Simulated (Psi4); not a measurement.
# N2O (nitrous oxide) at BHLYP/cc-pVTZ

What is the vertical ionisation energy of N2O (nitrous oxide) at BHLYP/cc-pVTZ? 

Program for the calculation: Psi4 1.11.

8 further runs of the same task are left out: 6 that didn't finish, 2 set aside as unsound or not needed.

**What was measured.**

NIST CCCBDB quotes, for the gas: dipole moment 0.17 D.

The results are compared with them further down.

## 1. The molecule

N2O has 3 atoms, charge 0, and is taken as a singlet. SMILES: `N#[N+][O-]`. Geometry: relaxed at PBE0-D4/def2-TZVP.

Bond lengths: N1–N2 1.118 Å, N2–O3 1.174 Å. Angles: N1–N2–O3 180.0°.

## 2. Energy and gradient at BHLYP/cc-pVTZ

File n2o.xyz:

```xyz
3
N2O
N     -0.511700     1.001300    -0.167900
N     -0.008400     0.016500    -0.002800
O      0.520100    -1.017800     0.170700
```

File n2o.py:

```python
import psi4

psi4.set_memory('1600 MB')
psi4.set_num_threads(1)
psi4.core.set_output_file('output.dat', False)

with open('n2o.xyz') as f:
    atoms = ''.join(f.readlines()[2:])
molecule = psi4.geometry('0 1\n' + atoms + 'symmetry c1')

psi4.set_options({
    'basis': 'cc-pVTZ',
    'reference': 'rks',
    'puream': True,
    'e_convergence': 1e-09,
    'd_convergence': 1e-08,
    'scf_type': 'pk',
    'dft_radial_points': 99,
    'dft_spherical_points': 590,
})

e_tot = psi4.gradient("bhhlyp")
print('gradient / Eh bohr^-1')
print(e_tot.np.round(6))
```

Started as:

```sh
$ python n2o.py
```

output.dat:

```text
[...]
  Running in c1 symmetry.
[...]
  Nuclear repulsion =   61.347861729966489
[...]
  Multiplicity = 1
[...]
  Nalpha       = 11
  Nbeta        = 11
[...]
    Number of basis functions: 90
[...]
   @RKS iter   1:  -184.55033392525189   -2.86219e-01   5.18740e-03 ADIIS/DIIS
[...]
   @RKS iter  11:  -184.62259447507725   -3.69482e-13   8.18029e-10 DIIS
[...]
    Orbital Energies [Eh]
    ---------------------
    Doubly Occupied:
       1A    -19.781691     2A    -15.051230     3A    -14.910212
       4A     -1.403562     5A     -1.232020     6A     -0.701329
       7A     -0.656874     8A     -0.656874     9A     -0.570646
      10A     -0.409627    11A     -0.409627
[...]
  @RKS Final Energy:  -184.62259447507725
   => Energetics <=
    Nuclear Repulsion Energy =             61.3478617299664890
    One-Electron Energy =                -372.0619508006012666
    Two-Electron Energy =                 137.6307645061679636
    DFT Exchange-Correlation Energy =     -11.5392699106104430
    Empirical Dispersion Energy =           0.0000000000000000
    VV10 Nonlocal Energy =                  0.0000000000000000
    Total Energy =                       -184.6225944750772499
[...]
 Multipole Moments:
 ------------------------------------------------------------------------------------
     Multipole            Electronic (a.u.)      Nuclear  (a.u.)        Total (a.u.)
 ------------------------------------------------------------------------------------
 L = 1.  Multiply by 2.5417464519 to convert [e a0] to [Debye]
 Dipole X            :          0.0000287           -0.0000005            0.0000283
 Dipole Y            :          0.0000352           -0.0000006            0.0000347
 Dipole Z            :          0.0969253           -0.0089621            0.0879631
 Magnitude           :                                                    0.0879631
[...]
  -Total Gradient:
     Atom            X                  Y                   Z
    ------   -----------------  -----------------  -----------------
       1       -0.000006203261    -0.000007606919     0.043513232286
       2        0.000012736663     0.000015618681    -0.035055123696
       3       -0.000006532870    -0.000008011110    -0.008457691724
[...]
```

On the terminal:

```text
gradient / Eh bohr^-1
[[-6.0000e-06 -8.0000e-06  4.3513e-02]
 [ 1.3000e-05  1.6000e-05 -3.5055e-02]
 [-7.0000e-06 -8.0000e-06 -8.4580e-03]]
```

It took 14 s on 1 thread of AMD EPYC 7R43 (Zen 3), shared host; peak memory 0.74 GiB.

## 3. The doublet cation at the same level

File calc.inp:

```
memory 1600 mb

molecule {
  1 2
  N     -0.96697286     1.89218277    -0.31728502
  N     -0.01587370     0.03118048    -0.00529123
  O      0.98284656    -1.92336325     0.32257625
  units bohr
  symmetry c1
  no_reorient
  no_com
}

set {
  basis cc-pVTZ
  reference uks
  puream true
  e_convergence 1e-09
  d_convergence 1e-08
  scf_type pk
  dft_radial_points 99
  dft_spherical_points 590
  maxiter 100
}

gradient("bhhlyp")
```

Started as:

```sh
$ psi4 calc.inp calc.out -n 1
```

calc.out:

```text
[...]
  Running in c1 symmetry.
[...]
  Nuclear repulsion =   61.347861697462953
[...]
  Multiplicity = 2
[...]
  Nalpha       = 11
  Nbeta        = 10
[...]
    Number of basis functions: 90
[...]
   @UKS iter   1:  -184.08939598088708    1.74719e-01   4.17928e-03 DIIS/ADIIS
[...]
   @UKS iter  16:  -184.15983706526410   -2.89901e-12   7.67417e-09 DIIS
[...]
   @S^2 Observed:                7.949911163E-01
[...]
    Orbital Energies [Eh]
    ---------------------
    Alpha Occupied:
       1A    -20.237568     2A    -15.397568     3A    -15.319945
       4A     -1.801622     5A     -1.624082     6A     -1.094544
       7A     -1.047862     8A     -1.018013     9A     -0.923091
      10A     -0.841072    11A     -0.794807
    Alpha Virtual:
      12A     -0.321651    13A     -0.303448    14A     -0.162648
      15A      0.054273    16A      0.137134    17A      0.147585
      18A      0.188107    19A      0.242298    20A      0.270329
      21A      0.284490    22A      0.304308    23A      0.432355
      24A      0.447280    25A      0.524193    26A      0.524405
[...]
  @UKS Final Energy:  -184.15983706526410
   => Energetics <=
    Nuclear Repulsion Energy =             61.3478616974629531
    One-Electron Energy =                -363.7542880870511226
    Two-Electron Energy =                 129.5757826736795835
    DFT Exchange-Correlation Energy =     -11.3291933493555455
    Empirical Dispersion Energy =           0.0000000000000000
    VV10 Nonlocal Energy =                  0.0000000000000000
    Total Energy =                       -184.1598370652640995
[...]
 Multipole Moments:
 ------------------------------------------------------------------------------------
     Multipole            Electronic (a.u.)      Nuclear  (a.u.)        Total (a.u.)
 ------------------------------------------------------------------------------------
 L = 1.  Multiply by 2.5417464519 to convert [e a0] to [Debye]
 Dipole X            :         -0.9699260            0.9828466            0.0129206
 Dipole Y            :          1.8981209           -1.9233632           -0.0252424
 Dipole Z            :         -0.3183651            0.3225763            0.0042111
 Magnitude           :                                                    0.0286679
[...]
  -Total Gradient:
     Atom            X                  Y                   Z
    ------   -----------------  -----------------  -----------------
       1       -0.006389176393     0.012494596294    -0.002090982803
       2        0.012846120791    -0.025124468542     0.004206060947
       3       -0.006457142350     0.012630260954    -0.002115144037
[...]
```

Wall time 21 s (1 thread of AMD EPYC 7R43 (Zen 3), shared host); peak memory 0.74 GiB.

## 4. What came out

At BHLYP/cc-pVTZ:

| quantity | value |
| --- | --- |
| singlet N2O: total energy | -184.62259 Eh |
| singlet N2O: dipole moment | 0.22 D |
| singlet N2O: HOMO energy | -11.15 eV |
| singlet N2O: LUMO energy | 1.12 eV |
| singlet N2O: HOMO–LUMO gap | 12.27 eV |
| singlet N2O: largest force on an atom | 2.238 eV/Å |
| doublet cation: total energy | -184.15984 Eh |
| doublet cation: HOMO energy (highest over α and β) | -21.03 eV |
| doublet cation: LUMO energy (lowest over α and β) | -14.08 eV |
| doublet cation: ⟨S²⟩ | 0.795 |
| doublet cation: largest force on an atom | 1.467 eV/Å |
| vertical ionisation energy (to the doublet cation) | 12.592 eV |

**Reading.** Removing an electron at fixed nuclei costs 12.59 eV (1215 kJ/mol). The largest force (singlet N2O) is 2.24 eV/Å: the shape isn't a stationary point for this species at this level. −ε(HOMO) before ionisation, 11.15 eV, is 1.45 eV below this ionisation energy. At BHLYP/cc-pVTZ: Experiment gives 0.17 D for the dipole moment (NIST CCCBDB), so the computed value is 0.05 D (32 %) too high.
